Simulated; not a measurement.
# AlSiH (triplet): the correlation ladder at distance Al2–H3 = 1.599 Å, 6-31G, part 2 of 2

Gaussian basis; 6-31G, core rule «outside noble gas», up to 10 orbitals frozen.

**12. CASSCF and MRCISD+Q, 4 electrons in 4 orbitals**

File in.yaml:

```yaml
crystal:
  periodic: [false, false, false]
  atoms:
    - {symbol: Si, position_ang: [0.000000, 0.000000, 2.088600]}
    - {symbol: Al, position_ang: [0.000000, 0.000000, -0.244867]}
    - {symbol: H, position_ang: [0.000000, 0.000000, -1.843733]}
basis:
  gaussian: {orbitals: 6-31G}
magnetization: {spin_polarized: false, initial_magnetization: 2}
correlation: {method: fic_mrcisd_q, electrons: outside_noble_gas, active_space: {window: {electrons: 4, orbitals: 4}}}
```

Command:

```
$ dft run in.yaml --threads 1 --pin off --events-out ev --progress --plain --max-ram 2393MiB
```

The log of the run, cut to the lines that bear on the results:

```text
Functional definition: HF
  name "HF"
  cite "Fock, Z. Phys. 61, 126 (1930) doi:10.1007/BF01340294"
  parent pbe
[...]
310 factors; integrals over basis functions are off by at most 1.4e-4 eV
[...]
mean field -14456.99600605 eV, -531.2848039183 hartree, gradient 2.3e-6 eV, S^2 2.000000; 2 other end points of the search recorded, 0 dependent functions left out
reference -14456.99600605 eV, -531.2848039183 hartree; 15, 13 occupied and 13, 15 virtual orbitals, 310 factors
state -14457.42756329 eV, -531.3006633545 hartree
contracted CI cycle   1: correlation 0.00000000 eV, 0.0000000000 hartree, residual 6.96e0 eV
contracted CI cycle   2: correlation -1.68045059 eV, -0.0617554203 hartree, residual 1.61e0 eV
contracted CI cycle   3: correlation -1.78532280 eV, -0.0656094026 hartree, residual 8.20e-1 eV
[...]
contracted CI cycle   2: correlation -1.82185550 eV, -0.0669519546 hartree, residual 1.74e0 eV
contracted CI cycle   3: correlation -1.95161969 eV, -0.0717207006 hartree, residual 6.15e-1 eV
contracted CI cycle   4: correlation -1.96694893 eV, -0.0722840400 hartree, residual 2.04e-1 eV
contracted CI cycle   5: correlation -1.96859319 eV, -0.0723444654 hartree, residual 7.16e-2 eV
contracted CI cycle   6: correlation -1.96877025 eV, -0.0723509720 hartree, residual 2.45e-2 eV
contracted CI cycle   7: correlation -1.96879248 eV, -0.0723517891 hartree, residual 8.42e-3 eV
contracted CI cycle   8: correlation -1.96879525 eV, -0.0723518910 hartree, residual 3.32e-3 eV
contracted CI cycle   9: correlation -1.96879566 eV, -0.0723519061 hartree, residual 1.31e-3 eV
state -14457.24815152 eV, -531.2940700935 hartree; corrected -14459.39953977 eV, -531.3731321534 hartree
state -14457.42756329 eV, -531.3006633545 hartree; corrected -14459.40136230 eV, -531.3731991302 hartree
Total energy: -14459.40136230 eV, -531.3731991302 hartree
```

It took 1.3 s on 1 thread of Arm Neoverse V1, shared host.

From the report: 10 determinants; active occupations 1.97, 1.00, 1.00, 0.03.

**13. CASSCF and NEVPT2, 4 electrons in 4 orbitals**

Changes to in.yaml since step 12:

```diff
@@ -9,2 +9,2 @@
 magnetization: {spin_polarized: false, initial_magnetization: 2}
-correlation: {method: fic_mrcisd_q, electrons: outside_noble_gas, active_space: {window: {electrons: 4, orbitals: 4}}}
+correlation: {method: sc_nevpt2, electrons: outside_noble_gas, active_space: {window: {electrons: 4, orbitals: 4}}}
```

The command is unchanged.

The log of the run, cut to the lines that bear on the results:

```text
Functional definition: HF
  name "HF"
  cite "Fock, Z. Phys. 61, 126 (1930) doi:10.1007/BF01340294"
  parent pbe
[...]
310 factors; integrals over basis functions are off by at most 1.4e-4 eV
[...]
mean field -14456.99600605 eV, -531.2848039183 hartree, gradient 2.3e-6 eV, S^2 2.000000; 2 other end points of the search recorded, 0 dependent functions left out
reference -14456.99600605 eV, -531.2848039183 hartree; 15, 13 occupied and 13, 15 virtual orbitals, 310 factors
state -14457.42756329 eV, -531.3006633545 hartree
state -14457.42756329 eV, -531.3006633545 hartree; corrected -14458.69330878 eV, -531.3471786434 hartree
state -14457.24815152 eV, -531.2940700935 hartree
state -14457.24815152 eV, -531.2940700935 hartree; corrected -14458.71409017 eV, -531.3479423452 hartree
state -14457.24815152 eV, -531.2940700935 hartree; corrected -14458.71409017 eV, -531.3479423452 hartree
the orbitals are reached from a further start. From the first start the search ends at -14457.42755879 eV, -531.3006631893 hartree
WARN: the results are in doubt because another end's mean lies 0.179 eV lower, and its corrected mean 0.021 eV higher
Total energy: -14458.71409017 eV, -531.3479423452 hartree
In doubt: another end's mean lies 0.179 eV lower, and its corrected mean 0.021 eV higher
```

Run time: 0.75 s. Hardware: 1 thread of Arm Neoverse V1, shared host.

From the report: 10 determinants; active occupations 1.97, 1.00, 1.00, 0.03. Mind the lines of doubt at the end of the log.

**14. CASSCF and MRCISD+Q, 8 electrons in 9 orbitals**

Changes to in.yaml since step 13:

```diff
@@ -9,2 +9,2 @@
 magnetization: {spin_polarized: false, initial_magnetization: 2}
-correlation: {method: sc_nevpt2, electrons: outside_noble_gas, active_space: {window: {electrons: 4, orbitals: 4}}}
+correlation: {method: fic_mrcisd_q, electrons: outside_noble_gas, active_space: {window: {electrons: 8, orbitals: 9}, shells: [{species: Al, l: s, shell: 3}, {species: Al, l: p, shell: 3}, {species: H, l: s, shell: 1}, {species: Si, l: s, shell: 3}, {species: Si, l: p, shell: 3}]}}
```

The command is unchanged.

The log of the run, cut to the lines that bear on the results:

```text
Functional definition: HF
  name "HF"
  cite "Fock, Z. Phys. 61, 126 (1930) doi:10.1007/BF01340294"
  parent pbe
[...]
541 factors; integrals over basis functions are off by at most 5.7e-8 eV
[...]
mean field -14456.99608097 eV, -531.2848066716 hartree, gradient 3.1e-6 eV, S^2 2.000000; 2 other end points of the search recorded, 0 dependent functions left out
reference -14456.99608097 eV, -531.2848066716 hartree; 15, 13 occupied and 13, 15 virtual orbitals, 541 factors
state -14458.72381049 eV, -531.3482995606 hartree
contracted CI cycle   1: correlation 0.00000000 eV, 0.0000000000 hartree, residual 4.58e0 eV
contracted CI cycle   2: correlation -0.62529961 eV, -0.0229793369 hartree, residual 1.06e0 eV
contracted CI cycle   3: correlation -0.65615570 eV, -0.0241132771 hartree, residual 2.56e-1 eV
contracted CI cycle   4: correlation -0.65783115 eV, -0.0241748487 hartree, residual 8.06e-2 eV
contracted CI cycle   5: correlation -0.65795742 eV, -0.0241794893 hartree, residual 2.08e-2 eV
contracted CI cycle   6: correlation -0.65796745 eV, -0.0241798577 hartree, residual 5.70e-3 eV
contracted CI cycle   7: correlation -0.65796821 eV, -0.0241798859 hartree, residual 1.60e-3 eV
contracted CI cycle   8: correlation -0.65796827 eV, -0.0241798879 hartree, residual 4.72e-4 eV
state -14458.72381049 eV, -531.3482995606 hartree; corrected -14459.39748050 eV, -531.3730564767 hartree
Total energy: -14459.39748050 eV, -531.3730564767 hartree
Checks for a lower state left out: starts, orbital_swaps
```

Wall time 5.5 s (1 thread of Arm Neoverse V1, shared host); peak memory 0.32 GiB.

From the report: 3,880 determinants; active occupations 1.98, 1.96, 1.93, 0.98, 0.98, 0.07, 0.04, 0.04, 0.02.

**15. CASSCF and NEVPT2, 8 electrons in 9 orbitals**

File in.yaml:

```yaml
crystal:
  periodic: [false, false, false]
  atoms:
    - {symbol: Si, position_ang: [0.000000, 0.000000, 2.088600]}
    - {symbol: Al, position_ang: [0.000000, 0.000000, -0.244867]}
    - {symbol: H, position_ang: [0.000000, 0.000000, -1.843733]}
basis:
  gaussian: {orbitals: 6-31G}
magnetization: {spin_polarized: false, initial_magnetization: 2}
correlation: {method: sc_nevpt2, electrons: outside_noble_gas, active_space: {window: {electrons: 8, orbitals: 9}, shells: [{species: Al, l: s, shell: 3}, {species: Al, l: p, shell: 3}, {species: H, l: s, shell: 1}, {species: Si, l: s, shell: 3}, {species: Si, l: p, shell: 3}]}}
```

Same command.

The log of the run:

```text
Functional definition: HF
  name "HF"
  cite "Fock, Z. Phys. 61, 126 (1930) doi:10.1007/BF01340294"
  parent pbe
  exchange = exact_x
  correlation = 0
541 factors; integrals over basis functions are off by at most 5.7e-8 eV
mean field evaluation 1: about -14456.6600 eV, gradient 6.5e0 eV
mean field evaluation 2: about -14456.6630 eV, gradient 6.5e0 eV
mean field evaluation 4: about -14456.9928 eV, gradient 7.1e-1 eV
mean field evaluation 8: about -14456.9961 eV, gradient 7.2e-4 eV
mean field evaluation 16: about -14456.7597 eV, gradient 1.8e0 eV
mean field -14456.99608097 eV, -531.2848066716 hartree, gradient 3.1e-6 eV, S^2 2.000000; 2 other end points of the search recorded, 0 dependent functions left out
reference -14456.99608097 eV, -531.2848066716 hartree; 15, 13 occupied and 13, 15 virtual orbitals, 541 factors
state -14458.72381049 eV, -531.3482995606 hartree
state -14458.72381049 eV, -531.3482995606 hartree; corrected -14459.19148053 eV, -531.3654861176 hartree
Total energy: -14459.19148053 eV, -531.3654861176 hartree
Checks for a lower state left out: starts, orbital_swaps
```

It took 4.2 s on 1 thread of Arm Neoverse V1, shared host.

From the report: 3,880 determinants; active occupations 1.98, 1.96, 1.93, 0.98, 0.98, 0.07, 0.04, 0.04, 0.02.

**16. Full CI**

File in.yaml:

```yaml
crystal:
  periodic: [false, false, false]
  atoms:
    - {symbol: Si, position_ang: [0.000000, 0.000000, 2.088600]}
    - {symbol: Al, position_ang: [0.000000, 0.000000, -0.244867]}
    - {symbol: H, position_ang: [0.000000, 0.000000, -1.843733]}
basis:
  gaussian: {orbitals: 6-31G}
magnetization: {spin_polarized: false, initial_magnetization: 2}
correlation: {method: fci, electrons: outside_noble_gas}
```

Same command.

The log of the run:

```text
Functional definition: HF
  name "HF"
  cite "Fock, Z. Phys. 61, 126 (1930) doi:10.1007/BF01340294"
  parent pbe
  exchange = exact_x
  correlation = 0
541 factors; integrals over basis functions are off by at most 5.7e-8 eV
mean field evaluation 1: about -14456.6600 eV, gradient 6.5e0 eV
mean field evaluation 2: about -14456.6630 eV, gradient 6.5e0 eV
mean field evaluation 4: about -14456.9928 eV, gradient 7.1e-1 eV
mean field evaluation 8: about -14456.9961 eV, gradient 7.2e-4 eV
mean field evaluation 16: about -14456.7597 eV, gradient 1.8e0 eV
mean field -14456.99608097 eV, -531.2848066716 hartree, gradient 3.1e-6 eV, S^2 2.000000; 2 other end points of the search recorded, 0 dependent functions left out
mean field evaluation 32: about -14455.8266 eV, gradient 9.0e-2 eV
10 core orbitals not correlated: weight in the atoms' cores, before any rotation towards them, 1.000 or more for the frozen orbitals, at most 0.000 for the correlated occupied ones
reference -14456.99608097 eV, -531.2848066716 hartree; 5, 3 occupied and 13, 15 virtual orbitals, 541 factors
state -14459.40123119 eV, -531.3731943120 hartree
Total energy: -14459.40123119 eV, -531.3731943120 hartree
```

Wall time 20 s (1 thread of Arm Neoverse V1, shared host); peak memory 0.29 GiB.

From the report: 2,340,352 determinants, symmetry A2.

**17. How many determinants matter**

Natural occupations of the FCI state about the gap (report; correlated orbitals 1 to 10): 1.964, 1.956, 1.916, 0.977, 0.977, 0.070, 0.044, 0.044, 0.018, 0.009. The count of effectively unpaired electrons, Σ n²(2 − n)², is 2.07; a single determinant of this spin has 2.

**18. The ladder**

The yardstick is full CI for this spin, exact in this basis with these frozen cores. Rows without a time come out of other runs: HF, MP2 and CCSD of CCSD(T), CCSDT of CCSDT(Q), CASSCF and MRCISD of the multireference runs. The times of RCCSD(T), UCCSD(T) include forces.

Differences are taken before rounding.

```
          method  energy from the lowest RHF (kcal/mol)  from FCI (kcal/mol)    time
             RHF                                   0.00               +55.47        
             UHF                                  -1.02               +54.44        
            RMP2                                 -39.08               +16.39        
            UMP2                                 -39.16               +16.31        
            CISD                                 -50.53                +4.94  0.79 s
           RCCSD                                 -52.93                +2.53        
           UCCSD                                 -52.95                +2.52        
        RCCSD(T)                                 -54.63                +0.84   1.1 s
        UCCSD(T)                                 -54.63                +0.84   1.6 s
         BCCD(T)                                 -54.52                +0.95  0.99 s
          RCCSDT                                 -55.31                +0.16        
          UCCSDT                                 -55.31                +0.16        
          CISDTQ                                 -55.33                +0.14   6.5 s
       RCCSDT(Q)                                 -55.43                +0.03   3.2 s
       UCCSDT(Q)                                 -55.45                +0.02   3.3 s
         RCCSDTQ                                 -55.46                +0.01    22 s
         UCCSDTQ                                 -55.46                +0.01    23 s
     CASSCF pair                                  -9.95               +45.51        
     MRCISD pair                                 -51.76                +3.71        
   MRCISD+Q pair                                 -55.47                 0.00   1.3 s
  CASSCF valence                                 -39.84               +15.62        
  NEVPT2 valence                                 -50.63                +4.84   4.2 s
  MRCISD valence                                 -55.02                +0.45        
MRCISD+Q valence                                 -55.38                +0.09   5.5 s
             FCI                                 -55.47                    0    20 s
```

Among the levels timed on like hardware and quicker than the yardstick, those that no quicker one beats, quickest first: CISD (0.79 s, +4.94 kcal/mol); BCCD(T) (0.99 s, +0.95 kcal/mol); RCCSD(T) (1.1 s, +0.84 kcal/mol); MRCISD+Q pair (1.3 s, 0.00 kcal/mol).

Not comparable, so not listed: CASSCF and NEVPT2, 4 electrons in 4 orbitals (they don't share determinant, frozen orbitals or solution with the rows shown, or repeat one).

**19. Summary of results**

The summary covers parts 1 to 2.

| quantity | value |
| --- | --- |
| FCI below the RHF energy | -2.4052 eV |
| RMP2 from FCI | +16.39 kcal/mol |
| UMP2 from FCI | +16.31 kcal/mol |
| RCCSD from FCI | +2.53 kcal/mol |
| RCCSD(T) from FCI | +0.84 kcal/mol |
| UCCSD(T) from FCI | +0.84 kcal/mol |
| RCCSDT(Q) from FCI | +0.03 kcal/mol |
| UCCSDT(Q) from FCI | +0.02 kcal/mol |
| MRCISD+Q pair from FCI | 0.00 kcal/mol |
| NEVPT2 valence from FCI | +4.84 kcal/mol |
| MRCISD+Q valence from FCI | +0.09 kcal/mol |
| levels within 1 kcal/mol (43 meV) | RCCSD(T), UCCSD(T), BCCD(T), RCCSDT, UCCSDT, CISDTQ, RCCSDT(Q), UCCSDT(Q), RCCSDTQ, UCCSDTQ, MRCISD+Q pair, MRCISD valence, MRCISD+Q valence |
| T1 diagnostic | 0.034 |
| effectively unpaired electrons | 2.07 |

**Reading.** RCCSD(T) lands +0.84 kcal/mol from the yardstick (1.5 % of the correlation energy). One determinant dominates. Of the multireference levels listed MRCISD+Q pair comes nearest in total energy (0.00 kcal/mol), which doesn't show that its space is the better one. These misses are within one basis, not against nature; the frozen cores of restricted and unrestricted runs differ, which can shift their rows.

MRCISD+Q pair reaches 0.00 kcal/mol from the reference in 1.3 s, where FCI took 20 s; the quickest level in the cost chart, CISD, takes 0.79 s and misses by 4.94 kcal/mol.
